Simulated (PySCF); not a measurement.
PySCF input (BP86/def2-TZVPD):

```python
from pyscf import gto, scf, dft

mol = gto.M(
    atom='''
    C    -0.11732593   -0.15223322    1.26606261
    N     0.09657573    0.48373527    0.05773286
    C     0.01340334   -0.28201973   -1.16935247
    H     0.04882662    0.42807190    2.16176395
    H    -0.86487752   -0.93328472    1.27785534
    H     0.83640544    1.16927281    0.06627815
    H     0.78928037   -1.05561135   -1.24473288
    H     0.09720524    0.38619936   -2.02630962
    H    -0.95933461   -0.77527729   -1.21924583
    ''',
    basis='def2-tzvpd',
    charge=0,
    spin=1,
    verbose=4,
)

mf = dft.UKS(mol, xc='bp86').density_fit(auxbasis='def2-universal-jkfit')
mf.grids.level = 3
mf.conv_tol = 1e-9
mf.max_cycle = 100
mf.max_memory = 1500
mf.kernel()
if not mf.converged:
    mf = mf.newton()
    mf.kernel(mf.make_rdm1())
for _ in range(2):
    mo, _, stable, _ = mf.stability(return_status=True)
    if stable:
        break
    mf.kernel(mf.make_rdm1(mo, mf.mo_occ))
mf.analyze()
```

Output:

```
PySCF version 2.14.0

[INPUT] verbose = 4
[INPUT] num. atoms = 9
[INPUT] num. electrons = 25
[INPUT] charge = 0
[INPUT] spin (= nelec alpha-beta = 2S) = 1
[INPUT] symmetry False subgroup None
[INPUT] Mole.unit = angstrom
[INPUT] Symbol           X                Y                Z      unit          X                Y                Z       unit  Magmom
[INPUT]  1 C     -0.117325930000  -0.152233220000   1.266062610000 AA   -0.221713875010  -0.287679092861   2.392511589452 Bohr   0.0
[INPUT]  2 N      0.096575730000   0.483735270000   0.057732860000 AA    0.182501679980   0.914127177093   0.109099293788 Bohr   0.0
[INPUT]  3 C      0.013403340000  -0.282019730000  -1.169352470000 AA    0.025328641754  -0.532940051424  -2.209755911384 Bohr   0.0
[INPUT]  4 H      0.048826620000   0.428071900000   2.161763950000 AA    0.092268939388   0.808938652622   4.085141811458 Bohr   0.0
[INPUT]  5 H     -0.864877520000  -0.933284720000   1.277855340000 AA   -1.634381644093  -1.763652517041   2.414796619413 Bohr   0.0
[INPUT]  6 H      0.836405440000   1.169272810000   0.066278150000 AA    1.580577210696   2.209605375801   0.125247551543 Bohr   0.0
[INPUT]  7 H      0.789280370000  -1.055611350000  -1.244732880000 AA    1.491523734795  -1.994816345482  -2.352204241441 Bohr   0.0
[INPUT]  8 H      0.097205240000   0.386199360000  -2.026309620000 AA    0.183691281473   0.729811019882  -3.829170225372 Bohr   0.0
[INPUT]  9 H     -0.959334610000  -0.775277290000  -1.219245830000 AA   -1.812879674716  -1.465061748695  -2.304040697218 Bohr   0.0

nuclear repulsion = 77.8953034694891
number of shells = 69
number of NR pGTOs = 222
number of NR cGTOs = 165
basis = def2-tzvpd
ecp = {}

******** <class 'pyscf.df.df_jk.DFUKS'> ********
method = DFUKS
initial guess = minao
damping factor = 0
level_shift factor = 0
DIIS = <class 'pyscf.scf.diis.CDIIS'>
diis_start_cycle = 1
diis_space = 8
diis_damp = 0
SCF conv_tol = 1e-09
SCF conv_tol_grad = None
SCF max_cycles = 100
direct_scf = False
number electrons alpha = 13  beta = 12
XC library pyscf.dft.libxc version 7.1.2
    S. Lehtola, C. Steigemann, M. J. T. Oliveira, and M. A. L. Marques,  SoftwareX 7, 1–5 (2018)
XC functionals = bp86
    A. D. Becke,  Phys. Rev. A 38, 3098 (1988)
    J. P. Perdew,  Phys. Rev. B 33, 8822 (1986)
    J. P. Perdew,  Phys. Rev. B 34, 7406–7406 (1986)
radial grids:
    Treutler-Ahlrichs [JCP 102, 346 (1995); DOI:10.1063/1.469408] (M4) radial grids

becke partition: Becke, JCP 88, 2547 (1988); DOI:10.1063/1.454033
pruning grids: <function nwchem_prune>
grids dens level: 3
symmetrized grids: False
atomic radii adjust function: <function treutler_atomic_radii_adjust>
small_rho_cutoff = 0
Set gradient conv threshold to 3.16228e-05
tot grids = 100992
init E= -134.624367601668
  alpha nocc = 13  HOMO = -0.156421774932198  LUMO = -0.0196801194869526
[...]
  beta  nocc = 12  HOMO = -0.246281335948098  LUMO = -0.0568611578466545
  HOMO = -0.11126663284  LUMO = -0.0568611578467  gap/eV = 1.48045
Extra cycle  E= -134.560626627476  delta_E= 1.08e-12  |g|= 4.45e-06  |ddm|= 1.75e-05
converged SCF energy = -134.560626627476  <S^2> = 0.75270495  2S+1 = 2.0027031
uhf_internal: lowest eigs of H = [0.79050405 0.79609616 0.80723721]
<class 'pyscf.df.df_jk.DFUKS'> wavefunction is stable in the internal stability analysis
**** SCF Summaries ****
Total Energy =                        -134.560626627476438
Nuclear Repulsion Energy =              77.895303469489136
One-electron Energy =                 -334.271080262625958
Two-electron Energy =                  121.815150165660370
Two-electron Coulomb Energy =          141.808642477825714
DFT Exchange-Correlation Energy =      -19.993492312165348
HOMO-LUMO gap [eV] =                     1.480448381643825
**** MO energy ****
                             alpha | beta                alpha | beta
MO #1   energy= -14.0204553750982  | -14.0158233954905  occ= 1 | 1
MO #2   energy= -9.92262011998006  | -9.92266597835998  occ= 1 | 1
MO #3   energy= -9.9008911273046   | -9.89130818524259  occ= 1 | 1
MO #4   energy= -0.851029602970023 | -0.842112329520077 occ= 1 | 1
MO #5   energy= -0.645653984534533 | -0.639713802520326 occ= 1 | 1
MO #6   energy= -0.567602272310097 | -0.555042560324495 occ= 1 | 1
MO #7   energy= -0.461792724404674 | -0.456782559264681 occ= 1 | 1
MO #8   energy= -0.413453840310404 | -0.407242628114914 occ= 1 | 1
MO #9   energy= -0.394022570248478 | -0.387601494245322 occ= 1 | 1
MO #10  energy= -0.347754071251849 | -0.346179025605548 occ= 1 | 1
MO #11  energy= -0.340075160874145 | -0.334053163794707 occ= 1 | 1
MO #12  energy= -0.274402784978193 | -0.246281335948098 occ= 1 | 1
MO #13  energy= -0.111266632839943 | -0.0568611578466545 occ= 1 | 0
MO #14  energy= -0.0028431811022925 | -0.000473589694827327 occ= 0 | 0
MO #15  energy= 0.0222002670197476 | 0.0237034430051354 occ= 0 | 0
MO #16  energy= 0.0302182194600771 | 0.0346602954436666 occ= 0 | 0
MO #17  energy= 0.0614766398719379 | 0.0639963406767391 occ= 0 | 0
MO #18  energy= 0.0688191424050166 | 0.0722424102027762 occ= 0 | 0
MO #19  energy= 0.0866799778653279 | 0.0891515538924485 occ= 0 | 0
MO #20  energy= 0.0935640084604435 | 0.0973660980966397 occ= 0 | 0
MO #21  energy= 0.10106573421178   | 0.105429101603027  occ= 0 | 0
MO #22  energy= 0.12254765487994   | 0.124279444699742  occ= 0 | 0
MO #23  energy= 0.129097231662751  | 0.133255849051622  occ= 0 | 0
MO #24  energy= 0.131716379229809  | 0.140499232839874  occ= 0 | 0
MO #25  energy= 0.152392606446443  | 0.158280073992343  occ= 0 | 0
MO #26  energy= 0.173563019249994  | 0.178133617307078  occ= 0 | 0
MO #27  energy= 0.183372299683795  | 0.192292978713207  occ= 0 | 0
MO #28  energy= 0.196386615451931  | 0.198814865698316  occ= 0 | 0
MO #29  energy= 0.200201287736817  | 0.207422498103405  occ= 0 | 0
MO #30  energy= 0.209734111843271  | 0.212305307498083  occ= 0 | 0
MO #31  energy= 0.226856453362163  | 0.229696700664364  occ= 0 | 0
MO #32  energy= 0.230679262942326  | 0.234478351139293  occ= 0 | 0
MO #33  energy= 0.23767574794214   | 0.24029452911015   occ= 0 | 0
MO #34  energy= 0.24416694425878   | 0.249330066252288  occ= 0 | 0
MO #35  energy= 0.258914099965099  | 0.261106173109294  occ= 0 | 0
MO #36  energy= 0.264736698092343  | 0.267981820037711  occ= 0 | 0
MO #37  energy= 0.26877395315414   | 0.27165745609503   occ= 0 | 0
MO #38  energy= 0.294788489201683  | 0.298547391015672  occ= 0 | 0
MO #39  energy= 0.296006116877827  | 0.301159340518138  occ= 0 | 0
MO #40  energy= 0.306271679562     | 0.3119998022937    occ= 0 | 0
MO #41  energy= 0.311134446518186  | 0.317783673950573  occ= 0 | 0
MO #42  energy= 0.32393176399569   | 0.328708215324495  occ= 0 | 0
MO #43  energy= 0.339312651415314  | 0.344918336494875  occ= 0 | 0
MO #44  energy= 0.346841070556722  | 0.355579823180949  occ= 0 | 0
MO #45  energy= 0.359513892674354  | 0.367257035047536  occ= 0 | 0
MO #46  energy= 0.366388056523324  | 0.369209221750574  occ= 0 | 0
MO #47  energy= 0.373560249124399  | 0.380901919255464  occ= 0 | 0
MO #48  energy= 0.388105750400129  | 0.39114214655059   occ= 0 | 0
MO #49  energy= 0.401209056685833  | 0.403143268756487  occ= 0 | 0
MO #50  energy= 0.406181149706147  | 0.41227615362719   occ= 0 | 0
MO #51  energy= 0.409160525438259  | 0.41438293339941   occ= 0 | 0
MO #52  energy= 0.412047736476697  | 0.416003939767221  occ= 0 | 0
MO #53  energy= 0.440629321821052  | 0.444832228550038  occ= 0 | 0
MO #54  energy= 0.460231334711661  | 0.465642824557469  occ= 0 | 0
MO #55  energy= 0.46434525475341   | 0.473970645897219  occ= 0 | 0
MO #56  energy= 0.485448490771644  | 0.489298117866108  occ= 0 | 0
MO #57  energy= 0.499659622178952  | 0.506095595988075  occ= 0 | 0
MO #58  energy= 0.505193865467217  | 0.512797882364634  occ= 0 | 0
MO #59  energy= 0.541911208190104  | 0.549229877851398  occ= 0 | 0
MO #60  energy= 0.571349272530019  | 0.577078421029365  occ= 0 | 0
MO #61  energy= 0.581437321835937  | 0.589434017214189  occ= 0 | 0
MO #62  energy= 0.609032692537392  | 0.614744446082343  occ= 0 | 0
MO #63  energy= 0.635906589180005  | 0.641214542813031  occ= 0 | 0
MO #64  energy= 0.654861451767515  | 0.658855944483149  occ= 0 | 0
MO #65  energy= 0.661105039600054  | 0.665251252323009  occ= 0 | 0
MO #66  energy= 0.669385363047203  | 0.674303688669582  occ= 0 | 0
MO #67  energy= 0.683635730636264  | 0.689477862690665  occ= 0 | 0
MO #68  energy= 0.691335481321412  | 0.698645137177974  occ= 0 | 0
MO #69  energy= 0.706931182108552  | 0.713101108372866  occ= 0 | 0
MO #70  energy= 0.733240172002416  | 0.740669220059563  occ= 0 | 0
MO #71  energy= 0.751198567793853  | 0.759368657229993  occ= 0 | 0
MO #72  energy= 0.785256373414871  | 0.792717866583658  occ= 0 | 0
MO #73  energy= 0.840106241637493  | 0.851181773777148  occ= 0 | 0
MO #74  energy= 0.85804885542125   | 0.864265885042077  occ= 0 | 0
MO #75  energy= 0.88170812417551   | 0.885546359059392  occ= 0 | 0
MO #76  energy= 0.898527921649793  | 0.906097786252475  occ= 0 | 0
MO #77  energy= 0.923981532706018  | 0.937004512976166  occ= 0 | 0
MO #78  energy= 0.97550297046504   | 0.986247636231379  occ= 0 | 0
MO #79  energy= 1.0118507841006    | 1.02411218476174   occ= 0 | 0
MO #80  energy= 1.07090634014274   | 1.08026285922566   occ= 0 | 0
MO #81  energy= 1.09575778704214   | 1.1043532003884    occ= 0 | 0
MO #82  energy= 1.12270169344958   | 1.12870922065379   occ= 0 | 0
MO #83  energy= 1.14691875365994   | 1.15464291924585   occ= 0 | 0
MO #84  energy= 1.15789434655227   | 1.16790179299366   occ= 0 | 0
MO #85  energy= 1.1932361539749    | 1.20139755651704   occ= 0 | 0
MO #86  energy= 1.36380499319926   | 1.37378525891892   occ= 0 | 0
MO #87  energy= 1.41411394363309   | 1.42081596207512   occ= 0 | 0
MO #88  energy= 1.4458230952784    | 1.46167456871326   occ= 0 | 0
MO #89  energy= 1.54469750165659   | 1.54623696949989   occ= 0 | 0
MO #90  energy= 1.59780020045958   | 1.61142997198474   occ= 0 | 0
MO #91  energy= 1.60841931140849   | 1.63105870018233   occ= 0 | 0
MO #92  energy= 1.63763471795421   | 1.64923861745753   occ= 0 | 0
MO #93  energy= 1.66949515284898   | 1.67782177632696   occ= 0 | 0
MO #94  energy= 1.72602742140715   | 1.72881423065357   occ= 0 | 0
MO #95  energy= 1.72768395985794   | 1.73227177897908   occ= 0 | 0
MO #96  energy= 1.76603142104015   | 1.77891176119125   occ= 0 | 0
MO #97  energy= 1.77831880752331   | 1.78611258576758   occ= 0 | 0
MO #98  energy= 1.78807015255679   | 1.79823646307137   occ= 0 | 0
MO #99  energy= 1.83232536308324   | 1.84524208312004   occ= 0 | 0
MO #100 energy= 1.88867750744476   | 1.89996315460243   occ= 0 | 0
MO #101 energy= 1.90810347045939   | 1.91816308523175   occ= 0 | 0
MO #102 energy= 1.97638414887524   | 1.9847657198072    occ= 0 | 0
MO #103 energy= 2.02848054178648   | 2.03419411336393   occ= 0 | 0
MO #104 energy= 2.06336413344856   | 2.07142749829659   occ= 0 | 0
[...]
```

It need not be the lowest isomer of its formula.
